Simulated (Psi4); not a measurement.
**CH2F2 (difluoromethane): HSE06/aug-cc-pVDZ**

What is the energy change on altering one bond length of CH2F2 (difluoromethane) at HSE06/aug-cc-pVDZ? 

Program for the calculation: Psi4 1.11.

1 further run of the same task is left out (set aside as unsound or not needed).

**What was measured.**

NIST CCCBDB quotes, for the gas: dipole moment 1.97 D.

The runs below are set against these values where they give the same quantity.

**1. The structure to begin with**

CH2F2: 5 atoms, total charge 0, spin state singlet. SMILES: `FCF`. The coordinates come from a PBE0-D4/def2-TZVP relaxation.

Bond lengths: F1–C2 1.351 Å, C2–F3 1.351 Å, C2–H4 1.093 Å, C2–H5 1.094 Å. Angles: F1–C2–F3 108.6°, F1–C2–H4 108.8°, F1–C2–H5 108.8°, F3–C2–H4 108.8°, F3–C2–H5 108.8°, H4–C2–H5 113.0°.

**2. Energy and forces at HSE06/aug-cc-pVDZ**

Input file ch2f2.inp:

```
memory 1600 MB

molecule molecule1 {
  0 1
  F
  C 1 R2
  F 2 R3 1 A3
  H 2 R4 1 A4 3 D4
  H 2 R5 4 A5 3 D5

  R2 = 1.351443
  R3 = 1.351453
  A3 = 108.62521
  R4 = 1.093418
  A4 = 108.77661
  D4 = 118.2484
  R5 = 1.093533
  A5 = 113.03468
  D5 = 120.9194
  symmetry c1
}

set {
  basis aug-cc-pVDZ
  reference rks
  puream true
  e_convergence 1e-09
  d_convergence 1e-08
  scf_type pk
  dft_radial_points 99
  dft_spherical_points 590
}

e_tot, wfn = gradient("hse06", return_wfn=True)
oeprop(wfn, "WIBERG_LOWDIN_INDICES", "LOWDIN_CHARGES", "DIPOLE")
```

Started as:

```console
$ psi4 -i ch2f2.inp -o ch2f2.out -n 1
```

ch2f2.out, shortened:

```text
[...]
  Running in c1 symmetry.
[...]
  Nuclear repulsion =   77.468209563384647
[...]
  Multiplicity = 1
[...]
  Nalpha       = 13
  Nbeta        = 13
[...]
    Number of basis functions: 87
[...]
   @RKS iter   1:  -238.74286611121161   -3.12239e-01   4.29355e-03 DIIS/ADIIS
[...]
   @RKS iter  10:  -238.80160280888461    8.55493e-12   6.77958e-09 DIIS
[...]
    Orbital Energies [Eh]
    ---------------------
    Doubly Occupied:
       1A    -24.797118     2A    -24.797111     3A    -10.383283
       4A     -1.286135     5A     -1.228060     6A     -0.723128
       7A     -0.559921     8A     -0.558389     9A     -0.558023
      10A     -0.436523    11A     -0.423393    12A     -0.414633
      13A     -0.350317
[...]
  @RKS Final Energy:  -238.80160280888461
   => Energetics <=
    Nuclear Repulsion Energy =             77.4682095633846473
    One-Electron Energy =                -484.5764534635029577
    Two-Electron Energy =                 189.0765051259550660
    DFT Exchange-Correlation Energy =     -20.7698640347213939
    Empirical Dispersion Energy =           0.0000000000000000
    VV10 Nonlocal Energy =                  0.0000000000000000
    Total Energy =                       -238.8016028088846099
[...]
  -Total Gradient:
     Atom            X                  Y                   Z
    ------   -----------------  -----------------  -----------------
       1       -0.000003331174     0.000314972323     0.009368300452
       2        0.000073867032    -0.006207086345    -0.004470154976
       3       -0.000004859812     0.008980446770    -0.002690243643
       4       -0.003523831396    -0.001565022529    -0.001120026284
       5        0.003458143530    -0.001536127556    -0.001097081845
[...]
 Multipole Moments:
 ------------------------------------------------------------------------------------
     Multipole            Electronic (a.u.)      Nuclear  (a.u.)        Total (a.u.)
 ------------------------------------------------------------------------------------
 L = 1.  Multiply by 2.5417464519 to convert [e a0] to [Debye]
 Dipole X            :          0.0001733           -0.0001513            0.0000220
 Dipole Y            :         -1.5122906            2.1214717            0.6091811
 Dipole Z            :         -1.0862769            1.5237982            0.4375213
 Magnitude           :                                                    0.7500177
[...]
```

It took 51 s on 1 thread of Intel Xeon Platinum 8259CL at 2.50GHz (Skylake/Cascade Lake), shared host; peak memory 1.1 GiB.

**3. The distorted shape**

Input file job.dat:

```
memory 1600 MB

molecule {
  F
  C 1 R2
  F 2 R3 1 A3
  H 2 R4 1 A4 3 D4
  H 2 R5 4 A5 3 D5

  R2 = 1.351443
  R3 = 1.351453
  A3 = 108.62521
  R4 = 1.093418
  A4 = 108.77661
  D4 = 118.2484
  R5 = 2.4058
  A5 = 113.03468
  D5 = 120.9194
  units angstrom
  symmetry c1
}

set {
  basis                aug-cc-pVDZ
  puream               true
  e_convergence        1e-09
  d_convergence        1e-08
  scf_type             pk
  dft_radial_points    99
  dft_spherical_points 590
}

e, wfn = gradient("hse06", return_wfn=True)
oeprop(wfn, "WIBERG_LOWDIN_INDICES", "QUADRUPOLE", "MAYER_INDICES")
```

Started as:

```console
$ psi4 job.dat job.out -n 1
```

job.out, shortened:

```text
[...]
  Running in c1 symmetry.
[...]
  Nuclear repulsion =   74.049095694763878
[...]
  Multiplicity = 1
[...]
  Nalpha       = 13
  Nbeta        = 13
[...]
    Number of basis functions: 87
[...]
   @RKS iter   1:  -238.47702643567172   -2.65763e-01   5.31569e-03 ADIIS/DIIS
[...]
   @RKS iter  12:  -238.62711708998643    5.40012e-13   1.94129e-09 DIIS
[...]
  @RKS Final Energy:  -238.62711708998643
   => Energetics <=
    Nuclear Repulsion Energy =             74.0490956947638779
    One-Electron Energy =                -477.0226266071337022
    Two-Electron Energy =                 184.9317413185327155
    DFT Exchange-Correlation Energy =     -20.5853274961493256
    Empirical Dispersion Energy =           0.0000000000000000
    VV10 Nonlocal Energy =                  0.0000000000000000
    Total Energy =                       -238.6271170899864273
[...]
  -Total Gradient:
     Atom            X                  Y                   Z
    ------   -----------------  -----------------  -----------------
       1        0.010053426549    -0.002865178300    -0.020990320561
       2        0.015785073371     0.014613656554     0.010485306699
       3        0.010053877779    -0.020807177984     0.003991712083
       4        0.006127742538    -0.012696329401    -0.009115610690
       5       -0.042025335904     0.021726391536     0.015608343541
[...]
 Multipole Moments:
 ------------------------------------------------------------------------------------
     Multipole            Electronic (a.u.)      Nuclear  (a.u.)        Total (a.u.)
 ------------------------------------------------------------------------------------
 L = 1.  Multiply by 2.5417464519 to convert [e a0] to [Debye]
 Dipole X            :          1.5582769           -1.0264981            0.5317788
 Dipole Y            :         -2.4635332            2.6727700            0.2092368
 Dipole Z            :         -1.7695675            1.9198236            0.1502562
 Magnitude           :                                                    0.5908855
 L = 2.  Multiply by 1.3450342976 to convert [e a0^2] to [Debye ang]
 Quadrupole XX       :        -29.7790539           17.2249357          -12.5541182
 Quadrupole XY       :          8.6842383           -7.7309211            0.9533172
[...]
```

Run time: 57 s. Hardware: 1 thread of Intel Xeon Platinum 8259CL at 2.50GHz (Skylake/Cascade Lake), shared host; peak memory 1.1 GiB.

**4. What came out**

Level: HSE06/aug-cc-pVDZ.

```
                                                         quantity          value
                                        first shape: total energy  -238.80160 Eh
                                       first shape: dipole moment         1.91 D
                                         first shape: HOMO energy       -9.53 eV
                                         first shape: LUMO energy       -0.19 eV
                                       first shape: HOMO–LUMO gap        9.34 eV
                            first shape: largest force on an atom     0.482 eV/Å
                                    distorted shape: total energy  -238.62712 Eh
                                   distorted shape: dipole moment         1.50 D
                                     distorted shape: HOMO energy       -7.24 eV
                                     distorted shape: LUMO energy       -4.09 eV
                                   distorted shape: HOMO–LUMO gap        3.15 eV
                        distorted shape: largest force on an atom     2.562 eV/Å
energy change with the C2–H5 bond stretched from 1.094 to 2.406 Å       4.748 eV
```

**Reading.** One bond (distorted shape) is far stretched, which a spin-restricted single reference describes badly; a broken-symmetry solution may lie lower. With the C2–H5 bond stretched from 1.094 to 2.406 Å the energy rises by 4.75 eV (458 kJ/mol). The first shape isn't relaxed at this level, so the change isn't measured from a minimum. A restricted reference can't describe the breaking bond well at this length. The largest force (first shape) is 0.48 eV/Å: the shape isn't a stationary point for this species at this level. Experiment gives 1.97 D for the dipole moment (NIST CCCBDB), so the computed value is 0.06 D (3 %) too low.
